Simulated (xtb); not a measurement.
xtb input (GFN2-xTB):

```bash
xtb mol.xyz --gfn 2 --sp --chrg 0 --uhf 1
```
mol.xyz:
```
7

C     -0.04566875    -0.39730660     0.75842068
N     -0.06068296     0.82151507     0.08928388
C     -0.09709549    -0.43786549    -0.70192434
H      0.80979662     1.34633935     0.06235923
H     -1.03269690    -0.61561274    -1.21833865
H      0.71084104    -0.74816657     1.44822405
H      0.79342538    -0.72213289    -1.25620991
```

Output:

```
-----------------------------------------------------------
     |                   =====================                   |
     |                           x T B                           |
     |                   =====================                   |
     |                         S. Grimme                         |
     |          Mulliken Center for Theoretical Chemistry        |
     |                    University of Bonn                     |
      -----------------------------------------------------------

   xtb is free software: you can redistribute it and/or modify it under
   the terms of the GNU Lesser General Public License as published by
   the Free Software Foundation, either version 3 of the License, or
   (at your option) any later version.

   xtb is distributed in the hope that it will be useful,
   but WITHOUT ANY WARRANTY; without even the implied warranty of
   MERCHANTABILITY or FITNESS FOR A PARTICULAR PURPOSE.  See the
   GNU Lesser General Public License for more details.

   Cite this work as:
   * C. Bannwarth, E. Caldeweyher, S. Ehlert, A. Hansen, P. Pracht,
     J. Seibert, S. Spicher, S. Grimme, WIREs Comput. Mol. Sci., 2020, 11,
     e01493. DOI: 10.1002/wcms.1493

   for GFN2-xTB:
   * C. Bannwarth, S. Ehlert and S. Grimme., J. Chem. Theory Comput., 2019,
     15, 1652-1671. DOI: 10.1021/acs.jctc.8b01176
   for GFN1-xTB:
   * S. Grimme, C. Bannwarth, P. Shushkov, J. Chem. Theory Comput., 2017,
     13, 1989-2009. DOI: 10.1021/acs.jctc.7b00118
   for GFN0-xTB:
   * P. Pracht, E. Caldeweyher, S. Ehlert, S. Grimme, ChemRxiv, 2019, preprint.
     DOI: 10.26434/chemrxiv.8326202.v1
   for GFN-FF:
   * S. Spicher and S. Grimme, Angew. Chem. Int. Ed., 2020, 59, 15665-15673.
     DOI: 10.1002/anie.202004239

   for ALPB and GBSA implicit solvation:
   * S. Ehlert, M. Stahn, S. Spicher, S. Grimme, J. Chem. Theory Comput.,
     2021, 17, 4250-4261. DOI: 10.1021/acs.jctc.1c00471

   for ddCOSMO and CPCM-X implicit solvation:
   * M. Stahn, S. Ehlert, S. Grimme, J. Phys. Chem. A,
     2023, XX, XXXX-XXXX. DOI: 10.1021/acs.jpca.3c04382

   for DFT-D4:
   * E. Caldeweyher, C. Bannwarth and S. Grimme, J. Chem. Phys., 2017,
     147, 034112. DOI: 10.1063/1.4993215
   * E. Caldeweyher, S. Ehlert, A. Hansen, H. Neugebauer, S. Spicher,
     C. Bannwarth and S. Grimme, J. Chem. Phys., 2019, 150, 154122.
     DOI: 10.1063/1.5090222
   * E. Caldeweyher, J.-M. Mewes, S. Ehlert and S. Grimme, Phys. Chem. Chem. Phys.
     2020, 22, 8499-8512. DOI: 10.1039/D0CP00502A

   for sTDA-xTB:
   * S. Grimme and C. Bannwarth, J. Chem. Phys., 2016, 145, 054103.
     DOI: 10.1063/1.4959605

   in the mass-spec context:
   * V. Asgeirsson, C. Bauer and S. Grimme, Chem. Sci., 2017, 8, 4879.
[...]
        16                          0.4105153              11.1707
      -------------------------------------------------------------
                  HL-Gap            0.2437922 Eh            6.6339 eV
             Fermi-level           -0.2783725 Eh           -7.5749 eV

 SCC (total)                   0 d,  0 h,  0 min,  0.003 sec
 SCC setup                      ...        0 min,  0.000 sec (  2.277%)
 Dispersion                     ...        0 min,  0.000 sec (  1.118%)
 classical contributions        ...        0 min,  0.000 sec (  0.443%)
 integral evaluation            ...        0 min,  0.000 sec (  9.219%)
 iterations                     ...        0 min,  0.002 sec ( 61.729%)
 molecular gradient             ...        0 min,  0.001 sec ( 21.010%)
 printout                       ...        0 min,  0.000 sec (  3.832%)

         :::::::::::::::::::::::::::::::::::::::::::::::::::::
         ::                     SUMMARY                     ::
         :::::::::::::::::::::::::::::::::::::::::::::::::::::
         :: total energy              -9.107224642482 Eh    ::
         :: gradient norm              0.024894889675 Eh/a0 ::
         :: HOMO-LUMO gap              6.633923904863 eV    ::
         ::.................................................::
         :: SCC energy                -9.224687205610 Eh    ::
         :: -> isotropic ES            0.005608455324 Eh    ::
         :: -> anisotropic ES          0.003026964550 Eh    ::
         :: -> anisotropic XC          0.008573880063 Eh    ::
         :: -> dispersion             -0.002223524006 Eh    ::
         :: repulsion energy           0.117462563128 Eh    ::
         :: add. restraining           0.000000000000 Eh    ::
         :: total charge              -0.000000000000 e     ::
         :::::::::::::::::::::::::::::::::::::::::::::::::::::

           -------------------------------------------------
          |                Property Printout                |
           -------------------------------------------------

    * Orbital Energies and Occupations

         #    Occupation            Energy/Eh            Energy/eV
      -------------------------------------------------------------
         1        2.0000           -0.6672625             -18.1571
         2        2.0000           -0.5852178             -15.9246
         3        2.0000           -0.5678096             -15.4509
         4        2.0000           -0.5435888             -14.7918
         5        2.0000           -0.5000315             -13.6065
         6        2.0000           -0.4673687             -12.7177
         7        2.0000           -0.4460445             -12.1375
         8        2.0000           -0.4094681             -11.1422
         9        1.0000           -0.3159381              -8.5971 (HOMO)
        10                         -0.0721459              -1.9632 (LUMO)
        11                          0.0575766               1.5667
        12                          0.1186692               3.2292
        13                          0.1313426               3.5740
        14                          0.2394383               6.5154
Note: The following floating-point exceptions are signalling: IEEE_DENORMAL
normal termination of xtb
        15                          0.2846361               7.7453
        16                          0.4105153              11.1707
      -------------------------------------------------------------
                  HL-Gap            0.2437922 Eh            6.6339 eV
             Fermi-level           -0.2783725 Eh           -7.5749 eV

     #   Z          covCN         q      C6AA      α(0)
     1   6 C        2.814    -0.036    28.874     8.804
     2   7 N        2.674    -0.208    25.536     7.505
     3   6 C        3.734     0.005    20.589     6.476
     4   1 H        0.860     0.140     1.470     1.899
     5   1 H        0.925     0.054     2.275     2.359
     6   1 H        0.925     0.030     2.592     2.518
     7   1 H        0.925     0.016     2.794     2.614

 Mol. C6AA /au·bohr⁶  :        438.242279
 Mol. C8AA /au·bohr⁸  :       9556.567616
 Mol. α(0) /au        :         32.174910

Wiberg/Mayer (AO) data.
largest (>0.10) Wiberg bond orders for each atom

 ---------------------------------------------------------------------------
     #   Z sym  total        # sym  WBO       # sym  WBO       # sym  WBO
 ---------------------------------------------------------------------------
     1   6 C    3.296 --     2 N    1.254     3 C    1.027     6 H    0.972
     2   7 N    3.170 --     1 C    1.254     4 H    0.940     3 C    0.938
     3   6 C    3.920 --     1 C    1.027     5 H    0.972     7 H    0.970
                             2 N    0.938
     4   1 H    0.979 --     2 N    0.940
     5   1 H    0.997 --     3 C    0.972
     6   1 H    0.998 --     1 C    0.972
     7   1 H    1.000 --     3 C    0.970
 ---------------------------------------------------------------------------

Topologies differ in total number of bonds
Writing topology from bond orders to xtbtopo.mol

molecular dipole:
                 x           y           z       tot (Debye)
 q only:        0.200      -0.070      -0.157
   full:        0.707      -0.055      -0.249       1.911
molecular quadrupole (traceless):
                xx          xy          yy          xz          yz          zz
 q only:        0.081       0.921      -0.023       0.491       0.168      -0.057
  q+dip:        1.495       1.355      -1.511       1.404       0.094       0.016
   full:        1.132       1.506      -1.128       1.107       0.315      -0.003

           -------------------------------------------------
          | TOTAL ENERGY               -9.107224642482 Eh   |
          | GRADIENT NORM               0.024894889675 Eh/α |
          | HOMO-LUMO GAP               6.633923904863 eV   |
           -------------------------------------------------

------------------------------------------------------------------------
------------------------------------------------------------------------
 total:
 SCF:
```
